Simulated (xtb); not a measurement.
xtb input (GFN2-xTB):

```bash
xtb mol.xyz --gfn 2 --sp --chrg 0 --uhf 0
```
mol.xyz:
```
7

C     -0.00541272     0.00514807     0.86088345
C     -0.00020344    -0.64634739    -0.49579893
C      0.00648613     0.64037189    -0.50345144
H      0.90225350     0.00400638     1.46236727
H     -0.92057007     0.01341463     1.45085018
H     -0.00162276    -1.57792247    -1.03216063
H      0.01471952     1.56546606    -1.05085530
```

Output:

```
-----------------------------------------------------------
     |                   =====================                   |
     |                           x T B                           |
     |                   =====================                   |
     |                         S. Grimme                         |
     |          Mulliken Center for Theoretical Chemistry        |
     |                    University of Bonn                     |
      -----------------------------------------------------------

   xtb is free software: you can redistribute it and/or modify it under
   the terms of the GNU Lesser General Public License as published by
   the Free Software Foundation, either version 3 of the License, or
   (at your option) any later version.

   xtb is distributed in the hope that it will be useful,
   but WITHOUT ANY WARRANTY; without even the implied warranty of
   MERCHANTABILITY or FITNESS FOR A PARTICULAR PURPOSE.  See the
   GNU Lesser General Public License for more details.

   Cite this work as:
   * C. Bannwarth, E. Caldeweyher, S. Ehlert, A. Hansen, P. Pracht,
     J. Seibert, S. Spicher, S. Grimme, WIREs Comput. Mol. Sci., 2020, 11,
     e01493. DOI: 10.1002/wcms.1493

   for GFN2-xTB:
   * C. Bannwarth, S. Ehlert and S. Grimme., J. Chem. Theory Comput., 2019,
     15, 1652-1671. DOI: 10.1021/acs.jctc.8b01176
   for GFN1-xTB:
   * S. Grimme, C. Bannwarth, P. Shushkov, J. Chem. Theory Comput., 2017,
     13, 1989-2009. DOI: 10.1021/acs.jctc.7b00118
   for GFN0-xTB:
   * P. Pracht, E. Caldeweyher, S. Ehlert, S. Grimme, ChemRxiv, 2019, preprint.
     DOI: 10.26434/chemrxiv.8326202.v1
   for GFN-FF:
   * S. Spicher and S. Grimme, Angew. Chem. Int. Ed., 2020, 59, 15665-15673.
     DOI: 10.1002/anie.202004239

   for ALPB and GBSA implicit solvation:
   * S. Ehlert, M. Stahn, S. Spicher, S. Grimme, J. Chem. Theory Comput.,
     2021, 17, 4250-4261. DOI: 10.1021/acs.jctc.1c00471

   for ddCOSMO and CPCM-X implicit solvation:
   * M. Stahn, S. Ehlert, S. Grimme, J. Phys. Chem. A,
     2023, XX, XXXX-XXXX. DOI: 10.1021/acs.jpca.3c04382

   for DFT-D4:
   * E. Caldeweyher, C. Bannwarth and S. Grimme, J. Chem. Phys., 2017,
     147, 034112. DOI: 10.1063/1.4993215
   * E. Caldeweyher, S. Ehlert, A. Hansen, H. Neugebauer, S. Spicher,
     C. Bannwarth and S. Grimme, J. Chem. Phys., 2019, 150, 154122.
     DOI: 10.1063/1.5090222
   * E. Caldeweyher, J.-M. Mewes, S. Ehlert and S. Grimme, Phys. Chem. Chem. Phys.
     2020, 22, 8499-8512. DOI: 10.1039/D0CP00502A

   for sTDA-xTB:
   * S. Grimme and C. Bannwarth, J. Chem. Phys., 2016, 145, 054103.
     DOI: 10.1063/1.4959605

   in the mass-spec context:
   * V. Asgeirsson, C. Bauer and S. Grimme, Chem. Sci., 2017, 8, 4879.
[...]
        16                          0.9054120              24.6375
      -------------------------------------------------------------
                  HL-Gap            0.1844698 Eh            5.0197 eV
             Fermi-level           -0.2979666 Eh           -8.1081 eV

 SCC (total)                   0 d,  0 h,  0 min,  0.003 sec
 SCC setup                      ...        0 min,  0.000 sec (  2.858%)
 Dispersion                     ...        0 min,  0.000 sec (  1.377%)
 classical contributions        ...        0 min,  0.000 sec (  0.553%)
 integral evaluation            ...        0 min,  0.000 sec ( 15.348%)
 iterations                     ...        0 min,  0.002 sec ( 53.969%)
 molecular gradient             ...        0 min,  0.001 sec ( 22.113%)
 printout                       ...        0 min,  0.000 sec (  3.379%)

         :::::::::::::::::::::::::::::::::::::::::::::::::::::
         ::                     SUMMARY                     ::
         :::::::::::::::::::::::::::::::::::::::::::::::::::::
         :: total energy              -8.347307489398 Eh    ::
         :: gradient norm              0.030478224084 Eh/a0 ::
         :: HOMO-LUMO gap              5.019678159553 eV    ::
         ::.................................................::
         :: SCC energy                -8.515245824009 Eh    ::
         :: -> isotropic ES            0.001040263131 Eh    ::
         :: -> anisotropic ES          0.001650629565 Eh    ::
         :: -> anisotropic XC          0.009108985766 Eh    ::
         :: -> dispersion             -0.002306898006 Eh    ::
         :: repulsion energy           0.167938334611 Eh    ::
         :: add. restraining           0.000000000000 Eh    ::
         :: total charge               0.000000000000 e     ::
         :::::::::::::::::::::::::::::::::::::::::::::::::::::

           -------------------------------------------------
          |                Property Printout                |
           -------------------------------------------------

    * Orbital Energies and Occupations

         #    Occupation            Energy/Eh            Energy/eV
      -------------------------------------------------------------
         1        2.0000           -0.6443656             -17.5341
         2        2.0000           -0.5632756             -15.3275
         3        2.0000           -0.5498751             -14.9629
         4        2.0000           -0.5042384             -13.7210
         5        2.0000           -0.4977323             -13.5440
         6        2.0000           -0.4443485             -12.0913
         7        2.0000           -0.4121621             -11.2155
         8        2.0000           -0.3902015             -10.6179 (HOMO)
         9                         -0.2057317              -5.5982 (LUMO)
        10                         -0.0415150              -1.1297
        11                          0.0723920               1.9699
        12                          0.1218814               3.3166
        13                          0.2116794               5.7601
        14                          0.2642638               7.1910
        15                          0.3421005               9.3090
        16                          0.9054120              24.6375
Note: The following floating-point exceptions are signalling: IEEE_DENORMAL
normal termination of xtb
      -------------------------------------------------------------
                  HL-Gap            0.1844698 Eh            5.0197 eV
             Fermi-level           -0.2979666 Eh           -8.1081 eV

     #   Z          covCN         q      C6AA      α(0)
     1   6 C        3.803    -0.057    21.604     6.617
     2   6 C        2.883    -0.034    28.847     8.805
     3   6 C        2.883    -0.034    28.847     8.805
     4   1 H        0.925     0.014     2.826     2.629
     5   1 H        0.925     0.014     2.826     2.629
     6   1 H        0.926     0.049     2.335     2.390
     7   1 H        0.926     0.049     2.335     2.390

 Mol. C6AA /au·bohr⁶  :        474.500786
 Mol. C8AA /au·bohr⁸  :      11015.925489
 Mol. α(0) /au        :         34.264778

Wiberg/Mayer (AO) data.
largest (>0.10) Wiberg bond orders for each atom

 ---------------------------------------------------------------------------
     #   Z sym  total        # sym  WBO       # sym  WBO       # sym  WBO
 ---------------------------------------------------------------------------
     1   6 C    3.907 --     5 H    0.978     4 H    0.978     2 C    0.956
                             3 C    0.956
     2   6 C    3.950 --     3 C    2.001     6 H    0.965     1 C    0.956
     3   6 C    3.950 --     2 C    2.001     7 H    0.965     1 C    0.956
     4   1 H    1.000 --     1 C    0.978
     5   1 H    1.000 --     1 C    0.978
     6   1 H    0.998 --     2 C    0.965
     7   1 H    0.998 --     3 C    0.965
 ---------------------------------------------------------------------------

Topologies differ in total number of bonds
Writing topology from bond orders to xtbtopo.mol

molecular dipole:
                 x           y           z       tot (Debye)
 q only:        0.001      -0.001      -0.144
   full:        0.001      -0.001      -0.189       0.479
molecular quadrupole (traceless):
                xx          xy          yy          xz          yz          zz
 q only:       -0.485       0.005       0.529      -0.003      -0.003      -0.044
  q+dip:       -1.424       0.019       2.141      -0.005      -0.017      -0.717
   full:       -0.441       0.007       0.950       0.000      -0.009      -0.509

           -------------------------------------------------
          | TOTAL ENERGY               -8.347307489398 Eh   |
          | GRADIENT NORM               0.030478224084 Eh/α |
          | HOMO-LUMO GAP               5.019678159553 eV   |
           -------------------------------------------------

------------------------------------------------------------------------
------------------------------------------------------------------------
 total:
 SCF:
```
